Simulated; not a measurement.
# AlP (triplet): one geometry, many settings at distance Al1–P2 = 6.090 Å

Aim: run AlP (triplet) at one geometry under a spread of methods and options, and see what each costs and gives.

The runs use an electronic-structure code, Gaussian basis; the settings change from run to run.

19 further runs of the same task are left out: 1 for a known fault of the program, 11 that didn't finish, 7 set aside as unsound or not needed.

## Step 1: The geometry

The geometry derives from a PBE0/def2-TZVP stationary point (not a proven minimum). One bond is set to the value named and the two fragments are kept rigid.

2 atoms, charge 0, spin multiplicity 3.

Atoms are counted from 1 here; the program's logs count them from 0.

No contacts short enough for the rule that draws bonds.

## Step 2: CISD/def2-mTZVP

in.yaml reads:

```yaml
crystal:
  periodic: [false, false, false]
  atoms:
    - {symbol: Al, position_ang: [0.000000, 0.000000, 0.000000]}
    - {symbol: P, position_ang: [0.000000, 0.000000, 6.090000]}
basis:
  gaussian: {orbitals: def2-mTZVP}
magnetization: {spin_polarized: false, initial_magnetization: 2}
correlation: {active_space: {ras: {orbitals: [3, 2, 29], electrons: 8, max_holes: 2, max_particles: 2}, fixed_orbitals: true}}
output: {forces: true}
```

On the command line:

```sh
$ dft run in.yaml --threads 1 --pin off --events-out ev --progress --plain --max-ram 2393MiB
```

Standard output, shortened:

```text
Functional definition: HF
  name "HF"
  cite "Fock, Z. Phys. 61, 126 (1930) doi:10.1007/BF01340294"
  parent pbe
[...]
365 factors; integrals over basis functions are off by at most 5.9e-4 eV
[...]
mean field -15850.30745521 eV, -582.4880552548 hartree, gradient 3.1e-6 eV, S^2 2.000000; 30 other end points of the search recorded, 0 dependent functions left out
reference -15850.30745521 eV, -582.4880552548 hartree; 15, 13 occupied and 29, 31 virtual orbitals, 365 factors
state -15853.99373931 eV, -582.6235236967 hartree
[...]
Total energy: -15853.99373931 eV, -582.6235236967 hartree
Atom 0 at     0.000000     0.000000     0.000000 Å, force    -0.000000     0.000000     0.010195 eV/Å
Atom 1 at     0.000000     0.000000     6.090000 Å, force     0.000000     0.000000    -0.010195 eV/Å
Dipole moment:    -0.000000     0.000000    -0.020570 e Å
```

Wall time 6 s (1 thread of Arm Neoverse V1, shared host).

From the report: 17,796 determinants.

## Step 3: CASCI(4,6)/6-31G

in.yaml reads:

```yaml
crystal:
  periodic: [false, false, false]
  atoms:
    - {symbol: Al, position_ang: [0.000000, 0.000000, 0.000000]}
    - {symbol: P, position_ang: [0.000000, 0.000000, 6.090000]}
basis:
  gaussian: {orbitals: 6-31G}
magnetization: {spin_polarized: false, initial_magnetization: 2}
correlation: {active_space: {window: {electrons: 4, orbitals: 6}, fixed_orbitals: true, states: [{multiplicity: 3, weights: [1, 1]}, {multiplicity: 5, weights: [1]}]}}
```

Launched as before.

Standard output, shortened:

```text
Functional definition: HF
  name "HF"
  cite "Fock, Z. Phys. 61, 126 (1930) doi:10.1007/BF01340294"
  parent pbe
[...]
470 factors; integrals over basis functions are off by at most 7.8e-8 eV
[...]
mean field -15849.28616556 eV, -582.4505235523 hartree, gradient 2.5e-6 eV, S^2 2.000000; 30 other end points of the search recorded, 0 dependent functions left out
reference -15849.28616556 eV, -582.4505235523 hartree; 15, 13 occupied and 11, 13 virtual orbitals, 470 factors
state -15851.41812442 eV, -582.5288715953 hartree
state -15851.16650729 eV, -582.5196248362 hartree
state -15851.41414037 eV, -582.5287251841 hartree
Total energy: -15851.33292402 eV, -582.5257405385 hartree
```

It took 2.7 s on 1 thread of Arm Neoverse V1, shared host.

From the report: 56 determinants; active occupations (of the averaged states) 1.00, 1.00, 1.00, 0.66, 0.33, 0.00.

## Step 4: BCCD(T) on UHF/6-31G

in.yaml reads:

```yaml
crystal:
  periodic: [false, false, false]
  atoms:
    - {symbol: Al, position_ang: [0.000000, 0.000000, 0.000000]}
    - {symbol: P, position_ang: [0.000000, 0.000000, 6.090000]}
basis:
  gaussian: {orbitals: 6-31G}
magnetization: {spin_polarized: true, initial_magnetization: 2}
hamiltonian: {pseudopotentials: {relativity: scalar}}
correlation: {method: bccd_t, electrons: outside_noble_gas}
output: {forces: true}
```

The command is unchanged.

Standard output, shortened:

```text
Functional definition: HF
  name "HF"
  cite "Fock, Z. Phys. 61, 126 (1930) doi:10.1007/BF01340294"
  parent pbe
[...]
281 factors; integrals over basis functions are off by at most 3.1e-4 eV
[...]
mean field -15882.53956936 eV, -583.6725636022 hartree, gradient 3.6e-10 eV, S^2 2.998621; 23 other end points of the search recorded, 0 dependent functions left out
determinant -15882.53956936 eV, -583.6725636022 hartree, with singles and doubles -15883.76456547 eV, -583.7175813787 hartree
determinant -15882.53842558 eV, -583.6725215690 hartree, with singles and doubles -15883.76209002 eV, -583.7174904078 hartree
determinant -15881.25795439 eV, -583.6254651204 hartree, with singles and doubles -15880.32690636 eV, -583.5912497367 hartree
determinant -15881.25604675 eV, -583.6253950161 hartree, with singles and doubles -15881.03877065 eV, -583.6174102666 hartree
[...]
determinant -15882.53842558 eV, -583.6725215690 hartree, with singles and doubles -15883.76233311 eV, -583.7174993411 hartree
10 core orbitals not correlated: weight in the atoms' cores, before any rotation towards them, 1.000 or more for the frozen orbitals, at most 0.000 for the correlated occupied ones
reference -15882.53956936 eV, -583.6725636022 hartree; 5, 3 occupied and 11, 13 virtual orbitals, 281 factors
second order -0.77214376 eV of doubles, -0.00000000 eV of singles
cycle   1  -1.22518728 eV  change    1.8e-4 eV  update   1.3e-3
[...]
cycle  10  -1.22494209 eV  change   1.1e-10 eV  update  9.5e-10
perturbative correction -0.00608183 eV, -0.0002235032 hartree
[...]
Total energy: -15883.77059328 eV, -583.7178028968 hartree
Relativity: scalar
Atom 0 at     0.000000     0.000000     0.000000 Å, force    -0.000000    -0.000000     0.007314 eV/Å
Atom 1 at     0.000000     0.000000     6.090000 Å, force    -0.000000    -0.000000    -0.007314 eV/Å
Dipole moment:     0.000000     0.000000    -0.017426 e Å
```

Wall time 5.5 s (1 thread of Arm Neoverse V1, shared host).

From the report: ⟨S²⟩ of the determinant 2.999 (pure triplet: 2.00); correlation -1.2310 eV; largest double amplitude 0.11. The determinant is far from a pure spin state, so its energy mixes those of several spin states (harmless only where they are near-degenerate, as at dissociation).

## Step 5: BCCD/6-31G

in.yaml reads:

```yaml
crystal:
  periodic: [false, false, false]
  atoms:
    - {symbol: Al, position_ang: [0.000000, 0.000000, 0.000000]}
    - {symbol: P, position_ang: [0.000000, 0.000000, 6.090000]}
basis:
  gaussian: {orbitals: 6-31G}
magnetization: {spin_polarized: false, initial_magnetization: 2}
hamiltonian: {xc: {name: r2SCAN}}
correlation: {method: bccd, electrons: all, diis_vectors: 1}
```

The command is unchanged.

Standard output, shortened:

```text
Functional definition: r2SCAN
  name "r2SCAN"
  cite "Furness, Kaplan, Ning, Perdew & Sun, J. Phys. Chem. Lett. 11, 8208 (2020) doi:10.1021/acs.jpclett.0c02405"
  cite "Furness, Kaplan, Ning, Perdew & Sun, J. Phys. Chem. Lett. 11, 9248 (2020) doi:10.1021/acs.jpclett.0c03077"
  parent r2scan
[...]
278 factors; integrals over basis functions are off by at most 3.4e-4 eV
[...]
mean field -15877.52044948 eV, -583.4881143484 hartree, gradient 1.4e-6 eV, S^2 2.000000; 14 other end points of the search recorded, 0 dependent functions left out
unrestricted determinant -15851.80964249 eV, -582.5432596190 hartree, S^2 2.9986
reference -15848.32593192 eV, -582.4152356168 hartree; 15, 13 occupied and 11, 13 virtual orbitals, 278 factors
second order -3.22099759 eV of doubles, -0.40856112 eV of singles
cycle   1  -2.71118055 eV  change   -8.2e-1 eV  update   1.5e-1
[...]
cycle  91  -4.87508137 eV  change   -4.0e-7 eV  update   8.8e-6
WARN: these amplitudes may be one of several solutions (largest doubles amplitude 0.11, level shift 6.50 eV)
Total energy: -15853.20101328 eV, -582.5943915526 hartree
```

It took 50 s on 1 thread of Arm Neoverse V1, shared host.

From the report: correlation -4.8751 eV; largest double amplitude 0.11. The report flags that the cluster equations may have other roots.

## Step 6: CCSD(T) on ROHF/cc-pVTZ-DK

in.yaml reads:

```yaml
crystal:
  periodic: [false, false, false]
  atoms:
    - {symbol: Al, position_ang: [0.000000, 0.000000, 0.000000]}
    - {symbol: P, position_ang: [0.000000, 0.000000, 6.090000]}
basis:
  gaussian: {orbitals: cc-pVTZ-DK}
magnetization: {spin_polarized: false, initial_magnetization: 2}
correlation: {method: ccsd_t, electrons: valence}
scf: {lower_state_search: light}
```

The command is unchanged.

Standard output, shortened:

```text
Functional definition: HF
  name "HF"
  cite "Fock, Z. Phys. 61, 126 (1930) doi:10.1007/BF01340294"
  parent pbe
[...]
409 factors; integrals over basis functions are off by at most 4.8e-4 eV
[...]
mean field -15884.68721839 eV, -583.7514882480 hartree, gradient 2.6e-6 eV, S^2 2.000000; 34 other end points of the search recorded, 0 dependent functions left out
[...]
determinant -15884.68721839 eV, -583.7514882480 hartree, with singles and doubles -15889.66075894 eV, -583.9342624923 hartree
determinant -15884.67755317 eV, -583.7511330579 hartree, with singles and doubles -15889.65689286 eV, -583.9341204165 hartree
determinant -15884.67450475 eV, -583.7510210306 hartree, with singles and doubles -15889.65437150 eV, -583.9340277580 hartree
determinant -15884.66713701 eV, -583.7507502712 hartree, with singles and doubles -15889.64953043 eV, -583.9338498520 hartree
[...]
determinant -15883.22838883 eV, -583.6978772508 hartree, with singles and doubles -15890.08867095 eV, -583.9499879685 hartree
determinant -15883.22838883 eV, -583.6978772508 hartree, with singles and doubles -15891.38554198 eV, -583.9976470997 hartree
unrestricted determinant -15887.26555968 eV, -583.8462405427 hartree, S^2 3.0182
10 core orbitals not correlated: weight in the atoms' cores, before any rotation towards them, 1.000 or more for the frozen orbitals, at most 0.000 for the correlated occupied ones
reference -15884.09924831 eV, -583.7298807462 hartree; 5, 3 occupied and 53, 55 virtual orbitals, 409 factors
second order -4.88531859 eV of doubles, -0.12575800 eV of singles
cycle   1  -7.27971052 eV  change   -7.3e-7 eV  update   1.4e-6
cycle   2  -7.27971138 eV  change   -8.5e-7 eV  update   1.1e-6
perturbative correction -0.37231892 eV, -0.0136824678 hartree
WARN: these amplitudes may be one of several solutions (largest doubles amplitude 0.17, level shift 4.36 eV)
Total energy: -15891.75127860 eV, -584.0110876727 hartree
Relativity: scalar
```

Run time: 65 s. Hardware: 1 thread of Arm Neoverse V1, shared host.

From the report: correlation -7.6520 eV; T1 0.420; largest double amplitude 0.17. The report flags that the cluster equations may have other roots.

## Step 7: BCCD on UHF/cc-pVDZ

in.yaml reads:

```yaml
crystal:
  periodic: [false, false, false]
  atoms:
    - {symbol: Al, position_ang: [0.000000, 0.000000, 0.000000]}
    - {symbol: P, position_ang: [0.000000, 0.000000, 6.090000]}
basis:
  gaussian: {orbitals: cc-pVDZ}
magnetization: {spin_polarized: true, initial_magnetization: 2}
correlation: {method: bccd, electrons: all, diis_vectors: 12}
output: {forces: true}
```

Launched as before.

Standard output, shortened:

```text
Functional definition: HF
  name "HF"
  cite "Fock, Z. Phys. 61, 126 (1930) doi:10.1007/BF01340294"
  parent pbe
[...]
374 factors; integrals over basis functions are off by at most 2.5e-4 eV
[...]
mean field -15852.88109756 eV, -582.5826348667 hartree, gradient 2.5e-6 eV, S^2 3.013059; 35 other end points of the search recorded, 0 dependent functions left out
determinant -15852.88109756 eV, -582.5826348667 hartree, with singles and doubles -15856.63436379 eV, -582.7205648564 hartree
determinant -15852.88003785 eV, -582.5825959230 hartree, with singles and doubles -15856.63263909 eV, -582.7205014749 hartree
determinant -15851.99946986 eV, -582.5502356463 hartree, with singles and doubles -15855.81599046 eV, -582.6904901912 hartree
determinant -15851.99824786 eV, -582.5501907384 hartree, with singles and doubles -15855.81138590 eV, -582.6903209769 hartree
[...]
determinant -15849.59103494 eV, -582.4617272954 hartree, with singles and doubles -15852.43772409 eV, -582.5663411921 hartree
determinant -15852.88109756 eV, -582.5826348667 hartree, with singles and doubles -15856.63421268 eV, -582.7205593032 hartree
determinant -15852.88003785 eV, -582.5825959230 hartree, with singles and doubles -15856.63261978 eV, -582.7205007651 hartree
reference -15852.88109756 eV, -582.5826348667 hartree; 15, 13 occupied and 21, 23 virtual orbitals, 374 factors
second order -2.84222394 eV of doubles, -0.00000000 eV of singles
cycle   1  -3.75194744 eV  change    1.2e-3 eV  update   1.4e-3
[...]
cycle  26  -3.75056231 eV  change  -5.2e-10 eV  update   3.4e-9
[...]
the multipliers restart with 30 DIIS vectors
Total energy: -15856.63165988 eV, -582.7204654894 hartree
Atom 0 at     0.000000     0.000000     0.000000 Å, force     0.000000     0.000000     0.006305 eV/Å
Atom 1 at     0.000000     0.000000     6.090000 Å, force    -0.000000    -0.000000    -0.006305 eV/Å
Dipole moment:    -0.000000    -0.000000    -0.009806 e Å
```

Wall time 1.9 min (1 thread of Arm Neoverse V1, shared host); peak memory 0.25 GiB.

From the report: ⟨S²⟩ of the determinant 3.013 (pure triplet: 2.00); correlation -3.7506 eV; largest double amplitude 0.11. The determinant is far from a pure spin state, so its energy mixes those of several spin states (harmless only where they are near-degenerate, as at dissociation).

## Step 8: The runs in one table

 † marks a result that the program doubts.

| level | correlated | functions | energy (eV) | time |
| --- | --- | --- | --- | --- |
| CISD/def2-mTZVP | valence | 44 | -15853.9937 | 6 s |
| CASCI(4,6)/6-31G (mean of several states) |  | 26 | -15851.3329 | 2.7 s |
| BCCD(T) on UHF/6-31G (relativity set) | outside noble gas | 26 | -15883.7706 | 5.5 s |
| BCCD/6-31G (on r2SCAN orbitals) † | all | 26 | -15853.2010 | 50 s |
| CCSD(T) on ROHF/cc-pVTZ-DK † | valence | 68 | -15891.7513 | 65 s |
| BCCD on UHF/cc-pVDZ | all | 36 | -15856.6317 | 1.9 min |

## Step 9: What came out

```
quantity                                             value
    runs                                                 6
quickest  CASCI(4,6)/6-31G (mean of several states), 2.7 s
 slowest                      BCCD on UHF/cc-pVDZ, 1.9 min
```

Total energies in different bases, with other cores or another treatment of relativity can't be set against each other. BCCD on UHF/cc-pVDZ took 43 times as long as CASCI(4,6)/6-31G (mean of several states); the jobs differ in more than the method.
